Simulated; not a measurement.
**AlH₃ (triplet): PBE, r2SCAN, B97M-V over a scan of the scale of all distances, cc-pVDZ**

How well do these functionals follow the top wave-function level for AlH₃ (triplet) over a scan of the scale of all distances?

The runs use an electronic-structure code, Gaussian basis; cc-pVDZ, all electrons in the functionals.

Plan: PBE, r2SCAN, B97M-V, at 0.890; 1.000; 1.099; 1.300; 1.510; 1.718; 1.968; 2.422.

19 further runs of the same task are left out: 14 that didn't finish, 5 set aside as unsound or not needed.

**1. The geometry**

The geometry derives from a PBE0/def2-TZVP stationary point (not a proven minimum). All distances are scaled together.

4 atoms, charge 0, spin multiplicity 3.

Atoms are counted from 1 here; the program's logs count them from 0.

Bond lengths: Al1–H2 1.590 Å, Al1–H3 1.843 Å, Al1–H4 1.843 Å, H3–H4 0.841 Å. Angles: H2–Al1–H3 101.8°, H2–Al1–H4 101.8°, H3–Al1–H4 26.4°, Al1–H3–H4 76.8°, Al1–H4–H3 76.8°.

No dispersion term is added; B97M-V holds VV10 nonlocal correlation.

The geometry shown and the zero of energy belong to the point 1.000. The yardstick, FCI, and other wave-function levels (R restricted, U unrestricted, valence and pair active spaces) come from earlier runs.

**2. PBE, 0.890**

in.yaml

```yaml
crystal:
  periodic: [false, false, false]
  atoms:
    - {symbol: Al, position_ang: [0.000000, 0.066227, -0.085113]}
    - {symbol: H, position_ang: [0.000000, -1.221444, -0.671044]}
    - {symbol: H, position_ang: [0.374378, -0.275698, 1.474722]}
    - {symbol: H, position_ang: [-0.374378, -0.275698, 1.474722]}
basis:
  gaussian: {orbitals: cc-pVDZ}
magnetization: {spin_polarized: true, initial_magnetization: 2}
hamiltonian: {xc: {name: PBE}}
output: {orbitals: {seedname: orbitals}}
```

Run with:

```
$ dft run in.yaml --threads 1 --pin off --events-out ev --progress --plain --max-ram 2393MiB
```

What it wrote (excerpt; [...] marks lines left out):

```text
Functional definition: PBE
  name "PBE"
  cite "Perdew, Burke & Ernzerhof, Phys. Rev. Lett. 77, 3865 (1996) doi:10.1103/PhysRevLett.77.3865"
  parent pbe
[...]
308 factors; integrals over basis functions are off by at most 1.3e-3 eV
[...]
mean field -6637.37469039 eV, -243.9190208978 hartree, gradient 1.4e-5 eV, S^2 2.001313; 0 other end points of the search recorded, 0 dependent functions left out
reference -6637.37472843 eV, -243.9190222957 hartree; 9, 7 occupied and 24, 26 virtual orbitals, 308 factors
Total energy: -6637.37472843 eV, -243.9190222957 hartree
```

Wall time 0.7 s (1 thread of Arm Neoverse V1, shared host).

From the report: ⟨S²⟩ of the determinant 2.001 (pure triplet: 2.00).

**3. PBE, 1.000**

in.yaml

```yaml
crystal:
  periodic: [false, false, false]
  atoms:
    - {symbol: Al, position_ang: [0.000000, 0.074413, -0.095633]}
    - {symbol: H, position_ang: [0.000000, -1.372409, -0.753982]}
    - {symbol: H, position_ang: [0.420650, -0.309773, 1.656991]}
    - {symbol: H, position_ang: [-0.420650, -0.309773, 1.656991]}
basis:
  gaussian: {orbitals: cc-pVDZ}
magnetization: {spin_polarized: true, initial_magnetization: 2}
hamiltonian: {xc: {name: PBE}}
output: {orbitals: {seedname: orbitals}}
```

Launched as before.

What it wrote (excerpt; [...] marks lines left out):

```text
Functional definition: PBE
  name "PBE"
  cite "Perdew, Burke & Ernzerhof, Phys. Rev. Lett. 77, 3865 (1996) doi:10.1103/PhysRevLett.77.3865"
  parent pbe
[...]
310 factors; integrals over basis functions are off by at most 9.4e-4 eV
[...]
mean field -6638.07449845 eV, -243.9447383694 hartree, gradient 3.4e-5 eV, S^2 2.001345; 0 other end points of the search recorded, 0 dependent functions left out
reference -6638.07453543 eV, -243.9447397285 hartree; 9, 7 occupied and 24, 26 virtual orbitals, 310 factors
Total energy: -6638.07453543 eV, -243.9447397285 hartree
```

It took 0.63 s on 1 thread of Arm Neoverse V1, shared host.

From the report: ⟨S²⟩ of the determinant 2.001 (pure triplet: 2.00).

**4. PBE, 1.099**

in.yaml

```yaml
crystal:
  periodic: [false, false, false]
  atoms:
    - {symbol: Al, position_ang: [0.000000, 0.081780, -0.105101]}
    - {symbol: H, position_ang: [0.000000, -1.508278, -0.828626]}
    - {symbol: H, position_ang: [0.462294, -0.340441, 1.821033]}
    - {symbol: H, position_ang: [-0.462294, -0.340441, 1.821033]}
basis:
  gaussian: {orbitals: cc-pVDZ}
magnetization: {spin_polarized: true, initial_magnetization: 2}
hamiltonian: {xc: {name: PBE}}
output: {orbitals: {seedname: orbitals}}
```

Same command.

What it wrote (excerpt; [...] marks lines left out):

```text
Functional definition: PBE
  name "PBE"
  cite "Perdew, Burke & Ernzerhof, Phys. Rev. Lett. 77, 3865 (1996) doi:10.1103/PhysRevLett.77.3865"
  parent pbe
[...]
310 factors; integrals over basis functions are off by at most 1.1e-3 eV
[...]
mean field -6637.93002658 eV, -243.9394291262 hartree, gradient 5.6e-5 eV, S^2 2.002141; 0 other end points of the search recorded, 0 dependent functions left out
reference -6637.93006317 eV, -243.9394304711 hartree; 9, 7 occupied and 24, 26 virtual orbitals, 310 factors
Total energy: -6637.93006317 eV, -243.9394304711 hartree
```

Run time: 0.93 s. Hardware: 1 thread of Arm Neoverse V1, shared host.

From the report: ⟨S²⟩ of the determinant 2.002 (pure triplet: 2.00).

From 1.000: +3.3 kcal/mol.

**5. PBE, 1.300**

in.yaml

```yaml
crystal:
  periodic: [false, false, false]
  atoms:
    - {symbol: Al, position_ang: [0.000000, 0.096737, -0.124323]}
    - {symbol: H, position_ang: [0.000000, -1.784132, -0.980177]}
    - {symbol: H, position_ang: [0.546845, -0.402705, 2.154088]}
    - {symbol: H, position_ang: [-0.546845, -0.402705, 2.154088]}
basis:
  gaussian: {orbitals: cc-pVDZ}
magnetization: {spin_polarized: true, initial_magnetization: 2}
hamiltonian: {xc: {name: PBE}}
output: {orbitals: {seedname: orbitals}}
```

Same command.

What it wrote (excerpt; [...] marks lines left out):

```text
Functional definition: PBE
  name "PBE"
  cite "Perdew, Burke & Ernzerhof, Phys. Rev. Lett. 77, 3865 (1996) doi:10.1103/PhysRevLett.77.3865"
  parent pbe
[...]
311 factors; integrals over basis functions are off by at most 1.3e-3 eV
[...]
mean field -6636.75635541 eV, -243.8962975062 hartree, gradient 2.2e-5 eV, S^2 2.010101; 0 other end points of the search recorded, 0 dependent functions left out
reference -6636.75639348 eV, -243.8962989054 hartree; 9, 7 occupied and 24, 26 virtual orbitals, 311 factors
Total energy: -6636.75639348 eV, -243.8962989054 hartree
```

Wall time 0.69 s (1 thread of Arm Neoverse V1, shared host).

From the report: ⟨S²⟩ of the determinant 2.010 (pure triplet: 2.00).

From 1.000: +30.4 kcal/mol.

**6. PBE, 1.510**

in.yaml

```yaml
crystal:
  periodic: [false, false, false]
  atoms:
    - {symbol: Al, position_ang: [0.000000, 0.112363, -0.144406]}
    - {symbol: H, position_ang: [0.000000, -2.072338, -1.138513]}
    - {symbol: H, position_ang: [0.635182, -0.467758, 2.502056]}
    - {symbol: H, position_ang: [-0.635182, -0.467758, 2.502056]}
basis:
  gaussian: {orbitals: cc-pVDZ}
magnetization: {spin_polarized: true, initial_magnetization: 2}
hamiltonian: {xc: {name: PBE}}
output: {orbitals: {seedname: orbitals}}
```

Launched as before.

What it wrote (excerpt; [...] marks lines left out):

```text
Functional definition: PBE
  name "PBE"
  cite "Perdew, Burke & Ernzerhof, Phys. Rev. Lett. 77, 3865 (1996) doi:10.1103/PhysRevLett.77.3865"
  parent pbe
[...]
313 factors; integrals over basis functions are off by at most 9.6e-4 eV
[...]
mean field -6635.39119270 eV, -243.8461287021 hartree, gradient 5.6e-5 eV, S^2 2.019724; 6 other end points of the search recorded, 0 dependent functions left out
reference -6635.39123176 eV, -243.8461301376 hartree; 9, 7 occupied and 24, 26 virtual orbitals, 313 factors
Total energy: -6635.39123176 eV, -243.8461301376 hartree
```

Run time: 1.4 s. Hardware: 1 thread of Arm Neoverse V1, shared host.

From the report: ⟨S²⟩ of the determinant 2.020 (pure triplet: 2.00).

From 1.000: +61.9 kcal/mol.

**7. PBE, 1.718**

in.yaml

```yaml
crystal:
  periodic: [false, false, false]
  atoms:
    - {symbol: Al, position_ang: [0.000000, 0.127841, -0.164298]}
    - {symbol: H, position_ang: [0.000000, -2.357799, -1.295341]}
    - {symbol: H, position_ang: [0.722677, -0.532190, 2.846710]}
    - {symbol: H, position_ang: [-0.722677, -0.532190, 2.846710]}
basis:
  gaussian: {orbitals: cc-pVDZ}
magnetization: {spin_polarized: true, initial_magnetization: 2}
hamiltonian: {xc: {name: PBE}}
output: {orbitals: {seedname: orbitals}}
```

The command is unchanged.

What it wrote (excerpt; [...] marks lines left out):

```text
Functional definition: PBE
  name "PBE"
  cite "Perdew, Burke & Ernzerhof, Phys. Rev. Lett. 77, 3865 (1996) doi:10.1103/PhysRevLett.77.3865"
  parent pbe
[...]
313 factors; integrals over basis functions are off by at most 7.9e-4 eV
[...]
mean field -6634.33793748 eV, -243.8074222865 hartree, gradient 3.7e-5 eV, S^2 2.011633; 7 other end points of the search recorded, 0 dependent functions left out
reference -6634.33797790 eV, -243.8074237719 hartree; 9, 7 occupied and 24, 26 virtual orbitals, 313 factors
Total energy: -6634.33797790 eV, -243.8074237719 hartree
```

It took 2 s on 1 thread of Arm Neoverse V1, shared host.

From the report: ⟨S²⟩ of the determinant 2.012 (pure triplet: 2.00).

From 1.000: +86.2 kcal/mol.

**8. PBE, 1.968**

in.yaml

```yaml
crystal:
  periodic: [false, false, false]
  atoms:
    - {symbol: Al, position_ang: [0.000000, 0.146444, -0.188206]}
    - {symbol: H, position_ang: [0.000000, -2.700901, -1.483837]}
    - {symbol: H, position_ang: [0.827839, -0.609634, 3.260958]}
    - {symbol: H, position_ang: [-0.827839, -0.609634, 3.260958]}
basis:
  gaussian: {orbitals: cc-pVDZ}
magnetization: {spin_polarized: true, initial_magnetization: 2}
hamiltonian: {xc: {name: PBE}}
output: {orbitals: {seedname: orbitals}}
```

The command is unchanged.

What it wrote (excerpt; [...] marks lines left out):

```text
Functional definition: PBE
  name "PBE"
  cite "Perdew, Burke & Ernzerhof, Phys. Rev. Lett. 77, 3865 (1996) doi:10.1103/PhysRevLett.77.3865"
  parent pbe
[...]
315 factors; integrals over basis functions are off by at most 5.6e-4 eV
[...]
mean field -6633.39628853 eV, -243.7728173259 hartree, gradient 7.4e-6 eV, S^2 2.004959; 8 other end points of the search recorded, 0 dependent functions left out
reference -6633.39633225 eV, -243.7728189328 hartree; 9, 7 occupied and 24, 26 virtual orbitals, 315 factors
Total energy: -6633.39633225 eV, -243.7728189328 hartree
```

It took 2.7 s on 1 thread of Arm Neoverse V1, shared host.

From the report: ⟨S²⟩ of the determinant 2.005 (pure triplet: 2.00).

From 1.000: +107.9 kcal/mol.

**9. PBE, 2.422**

in.yaml

```yaml
crystal:
  periodic: [false, false, false]
  atoms:
    - {symbol: Al, position_ang: [0.000000, 0.180228, -0.231623]}
    - {symbol: H, position_ang: [0.000000, -3.323975, -1.826144]}
    - {symbol: H, position_ang: [1.018814, -0.750271, 4.013232]}
    - {symbol: H, position_ang: [-1.018814, -0.750271, 4.013232]}
basis:
  gaussian: {orbitals: cc-pVDZ}
magnetization: {spin_polarized: true, initial_magnetization: 2}
hamiltonian: {xc: {name: PBE}}
output: {orbitals: {seedname: orbitals}}
```

Launched as before.

What it wrote (excerpt; [...] marks lines left out):

```text
Functional definition: PBE
  name "PBE"
  cite "Perdew, Burke & Ernzerhof, Phys. Rev. Lett. 77, 3865 (1996) doi:10.1103/PhysRevLett.77.3865"
  parent pbe
[...]
314 factors; integrals over basis functions are off by at most 1.5e-3 eV
[...]
mean field -6632.33506558 eV, -243.7338181020 hartree, gradient 1.8e-6 eV, S^2 2.516331; 20 other end points of the search recorded, 0 dependent functions left out
reference -6632.33511662 eV, -243.7338199777 hartree; 9, 7 occupied and 24, 26 virtual orbitals, 314 factors
Total energy: -6632.33511662 eV, -243.7338199777 hartree
```

Run time: 8 s. Hardware: 1 thread of Arm Neoverse V1, shared host.

From the report: ⟨S²⟩ of the determinant 2.516 (pure triplet: 2.00). The determinant is far from a pure spin state, so its energy mixes those of several spin states (harmless only where they are near-degenerate, as at dissociation).

From 1.000: +132.4 kcal/mol.

**10. r2SCAN, 0.890**

in.yaml

```yaml
crystal:
  periodic: [false, false, false]
  atoms:
    - {symbol: Al, position_ang: [0.000000, 0.066227, -0.085113]}
    - {symbol: H, position_ang: [0.000000, -1.221444, -0.671044]}
    - {symbol: H, position_ang: [0.374378, -0.275698, 1.474722]}
    - {symbol: H, position_ang: [-0.374378, -0.275698, 1.474722]}
basis:
  gaussian: {orbitals: cc-pVDZ}
magnetization: {spin_polarized: true, initial_magnetization: 2}
hamiltonian: {xc: {name: r2SCAN}}
```

Same command.

What it wrote (excerpt; [...] marks lines left out):

```text
Functional definition: r2SCAN
  name "r2SCAN"
  cite "Furness, Kaplan, Ning, Perdew & Sun, J. Phys. Chem. Lett. 11, 8208 (2020) doi:10.1021/acs.jpclett.0c02405"
  cite "Furness, Kaplan, Ning, Perdew & Sun, J. Phys. Chem. Lett. 11, 9248 (2020) doi:10.1021/acs.jpclett.0c03077"
  parent r2scan
[...]
308 factors; integrals over basis functions are off by at most 1.3e-3 eV
[...]
mean field -6640.71295304 eV, -244.0416997872 hartree, gradient 2.6e-5 eV, S^2 2.002655; 0 other end points of the search recorded, 0 dependent functions left out
reference -6640.71296712 eV, -244.0417003048 hartree; 9, 7 occupied and 24, 26 virtual orbitals, 308 factors
Total energy: -6640.71296712 eV, -244.0417003048 hartree
```

It took 1.4 s on 1 thread of Arm Neoverse V1, shared host.

From the report: ⟨S²⟩ of the determinant 2.003 (pure triplet: 2.00).

**11. r2SCAN, 1.000**

in.yaml

```yaml
crystal:
  periodic: [false, false, false]
  atoms:
    - {symbol: Al, position_ang: [0.000000, 0.074413, -0.095633]}
    - {symbol: H, position_ang: [0.000000, -1.372409, -0.753982]}
    - {symbol: H, position_ang: [0.420650, -0.309773, 1.656991]}
    - {symbol: H, position_ang: [-0.420650, -0.309773, 1.656991]}
basis:
  gaussian: {orbitals: cc-pVDZ}
magnetization: {spin_polarized: true, initial_magnetization: 2}
hamiltonian: {xc: {name: r2SCAN}}
output: {forces: true}
```

Same command.

What it wrote:

```text
Functional definition: r2SCAN
  name "r2SCAN"
  cite "Furness, Kaplan, Ning, Perdew & Sun, J. Phys. Chem. Lett. 11, 8208 (2020) doi:10.1021/acs.jpclett.0c02405"
  cite "Furness, Kaplan, Ning, Perdew & Sun, J. Phys. Chem. Lett. 11, 9248 (2020) doi:10.1021/acs.jpclett.0c03077"
  parent r2scan
  parameter k0 = 0.174
  parameter k1 = 0.065
  parameter a1 = 4.9479
  exchange = r2scan_x(k0 = k0, k1 = k1, a1 = a1)
  correlation = r2scan_c
310 factors; integrals over basis functions are off by at most 9.4e-4 eV
mean field evaluation 1: about -6640.5948 eV, gradient 8.0e0 eV
mean field evaluation 2: about -6640.8782 eV, gradient 6.1e0 eV
mean field evaluation 4: about -6641.3302 eV, gradient 1.3e-1 eV
mean field evaluation 8: about -6641.3288 eV, gradient 4.7e-3 eV
mean field -6641.32875113 eV, -244.0643299497 hartree, gradient 5.1e-5 eV, S^2 2.002838; 0 other end points of the search recorded, 0 dependent functions left out
the calculation of the forces begins
reference -6641.32876501 eV, -244.0643304599 hartree; 9, 7 occupied and 24, 26 virtual orbitals, 310 factors
Total energy: -6641.32876501 eV, -244.0643304599 hartree
Atom 0 at     0.000000     0.074413    -0.095633 Å, force     0.000000     0.097503    -0.038643 eV/Å
Atom 1 at     0.000000    -1.372409    -0.753982 Å, force    -0.000000    -0.087279    -0.051181 eV/Å
Atom 2 at     0.420650    -0.309773     1.656991 Å, force     0.311841    -0.005112     0.044912 eV/Å
Atom 3 at    -0.420650    -0.309773     1.656991 Å, force    -0.311841    -0.005112     0.044912 eV/Å
Dipole moment:     0.000000     0.096139     0.193870 e Å
```

Run time: 1.8 s. Hardware: 1 thread of Arm Neoverse V1, shared host.

From the report: ⟨S²⟩ of the determinant 2.003 (pure triplet: 2.00).

**12. r2SCAN, 1.099**

in.yaml

```yaml
crystal:
  periodic: [false, false, false]
  atoms:
    - {symbol: Al, position_ang: [0.000000, 0.081780, -0.105101]}
    - {symbol: H, position_ang: [0.000000, -1.508278, -0.828626]}
    - {symbol: H, position_ang: [0.462294, -0.340441, 1.821033]}
    - {symbol: H, position_ang: [-0.462294, -0.340441, 1.821033]}
basis:
  gaussian: {orbitals: cc-pVDZ}
magnetization: {spin_polarized: true, initial_magnetization: 2}
hamiltonian: {xc: {name: r2SCAN}}
```

The command is unchanged.

What it wrote (excerpt; [...] marks lines left out):

```text
Functional definition: r2SCAN
  name "r2SCAN"
  cite "Furness, Kaplan, Ning, Perdew & Sun, J. Phys. Chem. Lett. 11, 8208 (2020) doi:10.1021/acs.jpclett.0c02405"
  cite "Furness, Kaplan, Ning, Perdew & Sun, J. Phys. Chem. Lett. 11, 9248 (2020) doi:10.1021/acs.jpclett.0c03077"
  parent r2scan
[...]
310 factors; integrals over basis functions are off by at most 1.1e-3 eV
[...]
mean field -6641.10486259 eV, -244.0561021975 hartree, gradient 1.8e-5 eV, S^2 2.004500; 0 other end points of the search recorded, 0 dependent functions left out
reference -6641.10487620 eV, -244.0561026976 hartree; 9, 7 occupied and 24, 26 virtual orbitals, 310 factors
Total energy: -6641.10487620 eV, -244.0561026976 hartree
```

Run time: 1.5 s. Hardware: 1 thread of Arm Neoverse V1, shared host.

From the report: ⟨S²⟩ of the determinant 2.005 (pure triplet: 2.00).

From 1.000: +5.2 kcal/mol.

(Part 1 of 3 ends here.)
